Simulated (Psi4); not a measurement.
# M06-L/def2-TZVPPD run of SiO (SMILES O=[Si])

Aim: the vertical ionisation energy of SiO at M06-L/def2-TZVPPD, from 2 runs. 

Program for the calculation: Psi4 1.11.

1 further run of the same task is left out (it didn't finish).

**Experimental background.**

The adiabatic ionisation energy of gaseous SiO is estimated as $11.59 \pm 0.01$ eV from 1+1 REMPI of a laser-ablated plume in a Paul trap, allowing for a lowering of the threshold by the trap field of at most about 17 meV [1]. An earlier photoelectron value, quoted in the same work, is $11.61 \pm 0.01$ eV [1]. The two agree within their uncertainties, though the photoelectron value is reported to disagree with an earlier fit to a Rydberg series [1].

The $A\,^1\Pi \leftarrow X\,^1\Sigma^+$ absorption of SiO in solid neon is a vibrational progression that starts at about 235 nm at 6 K [2] and extends to shorter wavelengths. A very weak progression from laser-vaporised $\mathrm{Mg_2SiO_4}$, also in neon, originates at 234 nm at 6.3 K [3]. In the gas, REMPI places the (5,0) band at 213.977 nm and the (6,0) band at 210.47 nm [1]. These are origins and single vibronic bands, not vertical excitation energies.

The Si–O stretching fundamental in solid neon lies at 1228 $\mathrm{cm^{-1}}$ at 6.3 K [3]; a second study, at 6.5 K, finds 1228.5 $\mathrm{cm^{-1}}$ in one experiment and 1228.0 $\mathrm{cm^{-1}}$ in the others [4]. Anharmonicity puts the harmonic wavenumber of the free molecule roughly 12 $\mathrm{cm^{-1}}$ above its fundamental.

Sources

[1] "IP determination and 1+1 REMPI spectrum of SiO at 210-220 nm with implications for SiO$^{+}$ ion trap loading" (2017, arXiv:1710.08905)
[2] "Formation of silicon oxide grains at low temperature" (2013, arXiv:1312.5517)
[3] "Cold condensation of dust in the ISM" (2015, arXiv:1502.00388)
[4] "Separate silicate and carbonaceous solids formed from mixed atomic and molecular species diffusing in neon ice" (2020, arXiv:2002.10728)

This is context; the session makes no direct comparison.

## (1) The structure to begin with

The species is SiO (2 atoms), meant as a singlet with charge 0. SMILES: `O=[Si]`. The coordinates come from a PBE0-D4/def2-TZVP relaxation.

Bond lengths: O1–Si2 1.509 Å.

## (2) Energy and forces at M06-L/def2-TZVPPD

The input, calc.inp:

```
memory 1600 MB

molecule mol {
  O
  Si 1 1.508728
  units angstrom
  symmetry c1
}

set basis def2-TZVPPD
set puream true
set e_convergence 1e-09
set d_convergence 1e-08
set scf_type pk
set dft_radial_points 99
set dft_spherical_points 590

result, w = gradient("m06-l", return_wfn=True)
oeprop(w, "QUADRUPOLE", "MULLIKEN_CHARGES", "WIBERG_LOWDIN_INDICES")
```

The run is started by

```console
psi4 -n 1 calc.inp calc.out
```

calc.out:

```text
[...]
  Running in c1 symmetry.
[...]
  Nuclear repulsion =   39.283321841339195
[...]
  Multiplicity = 1
[...]
  Nalpha       = 11
  Nbeta        = 11
[...]
    Number of basis functions: 88
[...]
   @RKS iter   1:  -364.38554131219024   -1.91817e-01   1.08362e-02 ADIIS/DIIS
[...]
   @RKS iter  11:  -364.74189934073803   -5.39444e-11   6.41132e-09 DIIS
[...]
    Orbital Energies [Eh]
    ---------------------
    Doubly Occupied:
       1A    -65.849532     2A    -18.950050     3A     -5.266981
       4A     -3.579405     5A     -3.579405     6A     -3.569985
       7A     -0.918579     8A     -0.403272     9A     -0.299985
      10A     -0.299985    11A     -0.277768
[...]
  @RKS Final Energy:  -364.74189934073803
   => Energetics <=
    Nuclear Repulsion Energy =             39.2833218413391947
    One-Electron Energy =                -583.3508669446453041
    Two-Electron Energy =                 208.7868344322272662
    DFT Exchange-Correlation Energy =     -29.4611886696591760
    Empirical Dispersion Energy =           0.0000000000000000
    VV10 Nonlocal Energy =                  0.0000000000000000
    Total Energy =                       -364.7418993407380299
[...]
  -Total Gradient:
     Atom            X                  Y                   Z
    ------   -----------------  -----------------  -----------------
       1       -0.000000000008     0.000000000656     0.005891973747
       2        0.000000000009    -0.000000000657    -0.005393988832
[...]
 Multipole Moments:
 ------------------------------------------------------------------------------------
     Multipole            Electronic (a.u.)      Nuclear  (a.u.)        Total (a.u.)
 ------------------------------------------------------------------------------------
 L = 1.  Multiply by 2.5417464519 to convert [e a0] to [Debye]
 Dipole X            :          0.0000000            0.0000000            0.0000000
 Dipole Y            :         -0.0000001            0.0000000           -0.0000001
 Dipole Z            :          1.1499405            0.0073522            1.1572928
 Magnitude           :                                                    1.1572928
 L = 2.  Multiply by 1.3450342976 to convert [e a0^2] to [Debye ang]
 Quadrupole XX       :        -11.9674137            0.0000000          -11.9674137
 Quadrupole XY       :         -0.0000000            0.0000000           -0.0000000
[...]
  Mulliken Charges: (a.u.)
   Center  Symbol    Alpha    Beta     Spin     Total
       1     O     4.14568  4.14568  0.00000 -0.29136
       2    SI     6.85432  6.85432  0.00000  0.29136
   Total alpha = 11.00000, Total beta = 11.00000, Total charge =  0.00000
  Wiberg Bond Indices using Orthogonal Lowdin Orbitals:
[...]
```

It took 16 s on 1 thread of AMD EPYC 7R43 (Zen 3), shared host; peak memory 0.97 GiB.

## (3) The doublet cation, same level

The input, input.inp:

```
memory 1600 MB

molecule geom {
  1 2
  O     -0.640700     0.231500    -0.324000
  Si     0.640700    -0.231500     0.324000
  symmetry c1
}

set basis def2-TZVPPD
set reference uks
set puream true
set e_convergence 1e-09
set d_convergence 1e-08
set scf_type pk
set dft_radial_points 99
set dft_spherical_points 590
set maxiter 200

energy_value, wavefunction = gradient("m06-l", return_wfn=True)
oeprop(wavefunction, "WIBERG_LOWDIN_INDICES", "QUADRUPOLE", "DIPOLE", title="M06-L")
```

The run is started by

```console
psi4 input.inp input.out -n 1
```

input.out:

```text
[...]
  Running in c1 symmetry.
[...]
  Nuclear repulsion =   39.283332351226669
[...]
  Multiplicity = 2
[...]
  Nalpha       = 11
  Nbeta        = 10
[...]
    Number of basis functions: 88
[...]
   @UKS iter   1:  -363.94406416729726    2.49659e-01   1.05125e-02 ADIIS/DIIS
[...]
   @UKS iter  14:  -364.32961333886493   -1.87583e-12   3.86901e-09 DIIS
[...]
   @S^2 Observed:                7.586231855E-01
[...]
    Orbital Energies [Eh]
    ---------------------
    Alpha Occupied:
       1A    -66.228510     2A    -19.308592     3A     -5.635696
       4A     -3.947106     5A     -3.947106     6A     -3.944663
       7A     -1.268326     8A     -0.749029     9A     -0.622419
      10A     -0.619713    11A     -0.619713
    Alpha Virtual:
      12A     -0.385150    13A     -0.385150    14A     -0.247957
      15A     -0.153581    16A     -0.111629    17A     -0.111628
      18A     -0.087248    19A     -0.087248    20A     -0.078489
      21A     -0.065384    22A     -0.065384    23A     -0.043645
      24A      0.051240    25A      0.051240    26A      0.053167
[...]
  @UKS Final Energy:  -364.32961333886493
   => Energetics <=
    Nuclear Repulsion Energy =             39.2833323512266688
    One-Electron Energy =                -575.7178517543411544
    Two-Electron Energy =                 201.2640632096465652
    DFT Exchange-Correlation Energy =     -29.1591571453970388
    Empirical Dispersion Energy =           0.0000000000000000
    VV10 Nonlocal Energy =                  0.0000000000000000
    Total Energy =                       -364.3296133388649309
[...]
  -Total Gradient:
     Atom            X                  Y                   Z
    ------   -----------------  -----------------  -----------------
       1        0.000000000003    -0.000000000000     0.007885566386
       2       -0.000000000002     0.000000000001    -0.007953894063
[...]
 Multipole Moments:
 ------------------------------------------------------------------------------------
     Multipole            Electronic (a.u.)      Nuclear  (a.u.)        Total (a.u.)
 ------------------------------------------------------------------------------------
 L = 1.  Multiply by 2.5417464519 to convert [e a0] to [Debye]
 Dipole X            :         -0.0000000            0.0000000           -0.0000000
 Dipole Y            :          0.0000000            0.0000000            0.0000000
 Dipole Z            :          1.6501047            0.0073522            1.6574569
 Magnitude           :                                                    1.6574569
 L = 2.  Multiply by 1.3450342976 to convert [e a0^2] to [Debye ang]
 Quadrupole XX       :         -9.3830968            0.0000000           -9.3830968
 Quadrupole XY       :         -0.0000000            0.0000000           -0.0000000
[...]
```

It took 26 s on 1 thread of AMD EPYC 7R43 (Zen 3), shared host; peak memory 0.98 GiB.

## (4) Results

At M06-L/def2-TZVPPD:

| quantity | value |
| --- | --- |
| singlet SiO: total energy | -364.74190 Eh |
| singlet SiO: dipole moment | 2.94 D |
| singlet SiO: HOMO energy | -7.56 eV |
| singlet SiO: LUMO energy | -2.50 eV |
| singlet SiO: HOMO–LUMO gap | 5.06 eV |
| singlet SiO: largest force on an atom | 0.303 eV/Å |
| doublet cation: total energy | -364.32961 Eh |
| doublet cation: HOMO energy (highest over α and β) | -16.40 eV |
| doublet cation: LUMO energy (lowest over α and β) | -14.92 eV |
| doublet cation: ⟨S²⟩ | 0.759 |
| doublet cation: largest force on an atom | 0.409 eV/Å |
| vertical ionisation energy (to the doublet cation) | 11.219 eV |

What this shows: Removing an electron at fixed nuclei costs 11.22 eV (259 kcal/mol). The largest force (singlet SiO) is 0.30 eV/Å: the shape isn't a stationary point for this species at this level. The negative HOMO energy of the first species, 7.56 eV, lies 3.66 eV below that difference.
